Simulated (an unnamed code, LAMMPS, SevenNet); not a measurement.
Ladder of methods for the elastic constant C12 of hcp Zn

Reference value: 34.8 GPa (measured, 0 K, extrapolated to 0 K; zero-point effects included; as tabulated in Galib et al. (2023), arXiv:2209.08184).

### Question
What do Lennard-Jones jacobson2022, ReaxFF ZnOH, SevenNet-0, SevenNet-l3i5, LDA, PBE, PBEsol, r²SCAN give, and how far is each from the reference?

### Answer

```json
[
 {"level (code)": "Lennard-Jones jacobson2022 (LAMMPS)", "value (GPa)": "87.5", "cell (Å³/atom)": "14.86", "difference (%)": "+151"},
 {"level (code)": "ReaxFF ZnOH (LAMMPS)", "value (GPa)": "72.0", "cell (Å³/atom)": "14.69", "difference (%)": "+107"},
 {"level (code)": "SevenNet-0", "value (GPa)": "86.5", "cell (Å³/atom)": "15.47", "difference (%)": "+149"},
 {"level (code)": "SevenNet-l3i5", "value (GPa)": "73.8", "cell (Å³/atom)": "15.48", "difference (%)": "+112"},
 {"level (code)": "LDA (unnamed code)", "value (GPa)": "58.4", "cell (Å³/atom)": "13.62", "difference (%)": "+68"},
 {"level (code)": "PBE (unnamed code)", "value (GPa)": "39.0", "cell (Å³/atom)": "15.24", "difference (%)": "+12.1"},
 {"level (code)": "PBEsol (unnamed code)", "value (GPa)": "48.2", "cell (Å³/atom)": "14.22", "difference (%)": "+39"},
 {"level (code)": "r²SCAN (unnamed code)", "value (GPa)": "45.0", "cell (Å³/atom)": "14.47", "difference (%)": "+29"}
]
```

Leaving aside Lennard-Jones jacobson2022 (doubt noted below), ReaxFF ZnOH (doubt noted below): Closest of the ranked levels: PBE (+12.1 %). Farthest off among them: SevenNet-0 (+149 %). Of the ranked levels only PBE lands within 20 %. All 6 levels lie above the reference. The largest misses among them are those of SevenNet-0 and SevenNet-l3i5, followed by LDA, all for the same hcp structure.

The reference isn't brought to a static lattice, while the calculations are for one, so the differences are not the levels' errors alone.  Lennard-Jones jacobson2022, ReaxFF ZnOH: the cell has another shape than the first-principles one, perhaps another minimum in the same group. Each level is taken at its own relaxed cell. Cutoffs differ between the levels. The unnamed code's density-functional and Hartree–Fock values are scalar-relativistic unless marked +SOC, with PAW data made under PBE.

Empirical potentials (Lennard-Jones jacobson2022, ReaxFF ZnOH) are fitted to chosen data: where that held the value shown, agreement is built in, and what lay outside the fit can be far off. Machine-learned potentials (SevenNet-0, SevenNet-l3i5) are trained on DFT data (PBE and PBE+U), yet here both give about twice the C12 of PBE itself, at nearly the same cell volume.

Differences are worked out from the printed values.

The unnamed code is a program for electronic structure.
